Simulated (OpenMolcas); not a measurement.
# HF/ANO-RCC-VDZP (DKH1) run of H2S (hydrogen sulfide)

What is the vertical ionisation energy of H2S (hydrogen sulfide) at HF/ANO-RCC-VDZP (DKH1)? 

The calculation is run with OpenMolcas 26.06.

**What was measured.**

NIST CCCBDB quotes, for the gas: vertical ionisation energy 10.5 eV; dipole moment 0.97 D.

The results are compared with them further down.

### Step 1. The system as given

H2S has 3 atoms, charge 0, and is taken as a singlet. SMILES: `S`. The coordinates come from a PBE0-D4/def2-TZVP relaxation.

Bond lengths: S1–H2 1.341 Å, S1–H3 1.341 Å. Angles: H2–S1–H3 92.3°.

### Step 2. A single-point energy at HF/ANO-RCC-VDZP (DKH1)

File mol.xyz:

```xyz
3

S      0.495500    -0.280600     0.243900
H      0.097900     0.997700     0.162400
H     -0.593400    -0.717100    -0.406300
```

File job.input:

```
&GATEWAY
  Coord = mol.xyz
  Basis = ANO-RCC-VDZP
  Group = NoSym

&SEWARD
  Relativistic = R01O00
  Expert

&SCF
  PrOrbitals = 1 1
```

On the command line:

```console
$ export MOLCAS_MEM=1860
$ pymolcas job.input > job.log
```

Output, cut to the lines that bear on the results:

```text
--- Start Module: gateway ---
[...]
--- Stop Module: gateway /rc=_RC_ALL_IS_WELL_ ---
--- Start Module: seward ---
[...]
 ###    WARNING:  EXPERT option is ON!                                       ###
 ###############################################################################
               SEWARD will generate:
[...]
      Basis functions           28
--- Stop Module: seward /rc=_RC_ALL_IS_WELL_ ---
--- Start Module: scf ---
[...]
       Convergence after   9 Iterations
[...]
::    Total SCF energy                               -399.9879582358
[...]
      Total spin, S                                     0.0000000000
[...]
      Total electronic charge=   18.000000
      Total            charge=   -0.000000
[...]
      Dipole Moment (debye):
      Origin of the operator (angstrom)=    0.4514   -0.2556    0.2222
                   X= -8.7135E-01               Y=  4.9348E-01               Z= -4.2890E-01           Total=  1.0894E+00
      Quadrupole Moment (debye*angstrom):
[...]
--- Stop Module: scf /rc=_RC_ALL_IS_WELL_ ---
[...]
```

Run time: 1.8 s. Hardware: 1 thread of Arm Neoverse V2, shared host; peak memory 0.37 GiB.

### Step 3. The doublet cation

mol.xyz is that of step 2.

File job.input:

```
* H2S Hartree-Fock
>>> EXPORT MOLCAS_PRINT=2
&gateway
coord=mol.xyz
basis=ANO-RCC-VDZP
group=NoSym
&seward
relativistic=R01O00
expert
&scf
uhf
charge=1
spin=2
prorbitals=1 1
```

On the command line:

```console
$ export MOLCAS_MEM=1860
$ pymolcas job.input > job.log
```

Output, cut to the lines that bear on the results:

```text
--- Start Module: gateway ---
[...]
--- Stop Module: gateway /rc=_RC_ALL_IS_WELL_ ---
--- Start Module: seward ---
[...]
 ###    WARNING:  EXPERT option is ON!                                       ###
 ###############################################################################
               SEWARD will generate:
[...]
      Basis functions           28
--- Stop Module: seward /rc=_RC_ALL_IS_WELL_ ---
--- Start Module: scf ---
[...]
       Convergence after  14 Iterations
[...]
::    Total SCF energy                               -399.6496746598
[...]
      Total spin, S                                     0.5072876346
[...]
      Total electronic charge=   17.000000
      Total            charge=    1.000000
[...]
      Dipole Moment (debye):
      Origin of the operator (angstrom)=    0.4514   -0.2556    0.2222
                   X= -1.2687E+00               Y=  7.1839E-01               Z= -6.2448E-01           Total=  1.5861E+00
      Center of Charge (angstrom)
[...]
--- Stop Module: scf /rc=_RC_ALL_IS_WELL_ ---
[...]
```

It took 2 s on 1 thread of Arm Neoverse V2, shared host; peak memory 0.37 GiB.

### Step 4. Outcome

At HF/ANO-RCC-VDZP (DKH1):

```
                                          quantity          value
                         singlet H2S: total energy  -399.98796 Eh
                        singlet H2S: dipole moment         1.09 D
                          singlet H2S: HOMO energy      -10.42 eV
                          singlet H2S: LUMO energy        2.15 eV
                        singlet H2S: HOMO–LUMO gap       12.57 eV
                      doublet cation: total energy  -399.64967 Eh
doublet cation: HOMO energy (highest over α and β)      -21.98 eV
 doublet cation: LUMO energy (lowest over α and β)       -8.20 eV
                              doublet cation: ⟨S²⟩          0.765
vertical ionisation energy (to the doublet cation)       9.205 eV
```

In words: The vertical ionisation energy comes to 9.21 eV (212 kcal/mol). −ε(HOMO) before ionisation, 10.42 eV, is 1.21 eV above this ionisation energy. The measured vertical value is 10.50 eV (NIST CCCBDB): this level is 1.29 eV (12 %) too low. Mulliken charges (singlet H2S) run from -0.07 on S1 to +0.03 on H3. At HF/ANO-RCC-VDZP: Experiment gives 0.97 D for the dipole moment (NIST CCCBDB), so the computed value is 0.12 D (12 %) too high.
